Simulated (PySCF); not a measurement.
H$_{3}$N, charge -1, doublet, at the geometry of the source list (a state made from the parent by changing its charge; the spin is typed, not shown lowest) (in this run its highest filled SCF level lies above zero, so its values depend strongly on the basis, on diffuse functions most of all); DF-PBE/aug-cc-pVDZ run with PySCF.

PySCF was given this input:
```python
from pyscf import gto, scf, dft

mol = gto.Mole()
mol.atom = '''
    N     0.000900   -0.003900    0.275900
    H    -0.581200   -0.742400   -0.100500
    H    -0.353900    0.876100   -0.078500
    H     0.934200   -0.129900   -0.096900
'''
mol.basis = 'aug-cc-pvdz'
mol.charge = -1
mol.spin = 1
mol.verbose = 4
mol.build()

mf = dft.UKS(mol)
mf.xc = 'pbe'
mf = mf.density_fit(auxbasis='def2-universal-jkfit')
mf.kernel()
```

The log (banner, timings and long lists left out):

```
PySCF version 2.14.0

[INPUT] verbose = 4
[INPUT] num. atoms = 4
[INPUT] num. electrons = 11
[INPUT] charge = -1
[INPUT] spin (= nelec alpha-beta = 2S) = 1
[INPUT] symmetry False subgroup None
[INPUT] Mole.unit = angstrom
[INPUT] Symbol           X                Y                Z      unit          X                Y                Z       unit  Magmom
[INPUT]  1 N      0.000900000000  -0.003900000000   0.275900000000 AA    0.001700753512  -0.007369931886   0.521375437768 Bohr   0.0
[INPUT]  2 H     -0.581200000000  -0.742400000000  -0.100500000000 AA   -1.098308823597  -1.402932674877  -0.189917475519 Bohr   0.0
[INPUT]  3 H     -0.353900000000   0.876100000000  -0.078500000000 AA   -0.668774075484   1.655589057731  -0.148343500778 Bohr   0.0
[INPUT]  4 H      0.934200000000  -0.129900000000  -0.096900000000 AA    1.765382145569  -0.245475423581  -0.183114461470 Bohr   0.0

nuclear repulsion = 11.9428298737218
number of shells = 23
number of NR pGTOs = 68
number of NR cGTOs = 50
basis = aug-cc-pvdz
ecp = {}

******** <class 'pyscf.df.df_jk.DFUKS'> ********
method = DFUKS
initial guess = minao
damping factor = 0
level_shift factor = 0
DIIS = <class 'pyscf.scf.diis.CDIIS'>
diis_start_cycle = 1
diis_space = 8
diis_damp = 0
SCF conv_tol = 1e-09
SCF conv_tol_grad = None
SCF max_cycles = 50
direct_scf = False
number electrons alpha = 6  beta = 5
XC library pyscf.dft.libxc version 7.1.2
    S. Lehtola, C. Steigemann, M. J. T. Oliveira, and M. A. L. Marques,  SoftwareX 7, 1–5 (2018)
XC functionals = pbe
    J. P. Perdew, K. Burke, and M. Ernzerhof,  Phys. Rev. Lett. 77, 3865 (1996)
    J. P. Perdew, K. Burke, and M. Ernzerhof,  Phys. Rev. Lett. 78, 1396 (1997)
    J. P. Perdew, K. Burke, and M. Ernzerhof,  Phys. Rev. Lett. 77, 3865 (1996)
    J. P. Perdew, K. Burke, and M. Ernzerhof,  Phys. Rev. Lett. 78, 1396 (1997)
radial grids:
    Treutler-Ahlrichs [JCP 102, 346 (1995); DOI:10.1063/1.469408] (M4) radial grids

becke partition: Becke, JCP 88, 2547 (1988); DOI:10.1063/1.454033
pruning grids: <function nwchem_prune>
grids dens level: 3
symmetrized grids: False
atomic radii adjust function: <function treutler_atomic_radii_adjust>
small_rho_cutoff = 0
Set gradient conv threshold to 3.16228e-05
tot grids = 43328
init E= -56.3947870540238

cycle= 1 E= -56.3882143475096  delta_E= 0.00657  |g|= 0.369  |ddm|= 1.63
cycle= 2 E= -56.0428228282027  delta_E= 0.345  |g|= 0.894  |ddm|= 8.04
cycle= 3 E= -56.4767424811256  delta_E= -0.434  |g|= 0.0173  |ddm|=  2.2
cycle= 4 E= -56.4775618182108  delta_E= -0.000819  |g|= 0.00699  |ddm|= 1.88
cycle= 5 E= -56.4776387872747  delta_E= -7.7e-05  |g|= 0.0029  |ddm|= 0.667
cycle= 6 E= -56.4776519949917  delta_E= -1.32e-05  |g|= 0.000417  |ddm|= 0.389
cycle= 7 E= -56.4776522256711  delta_E= -2.31e-07  |g|= 7.45e-05  |ddm|= 0.0443
cycle= 8 E= -56.4776522337586  delta_E= -8.09e-09  |g|= 2.05e-05  |ddm|= 0.00832
cycle= 9 E= -56.4776522342508  delta_E= -4.92e-10  |g|= 3.26e-06  |ddm|= 0.00167
Extra cycle  E= -56.4776522342463  delta_E= 4.41e-12  |g|= 5.45e-06  |ddm|= 0.000123
converged SCF energy = -56.4776522342463  <S^2> = 0.75004467  2S+1 = 2.0000447
```
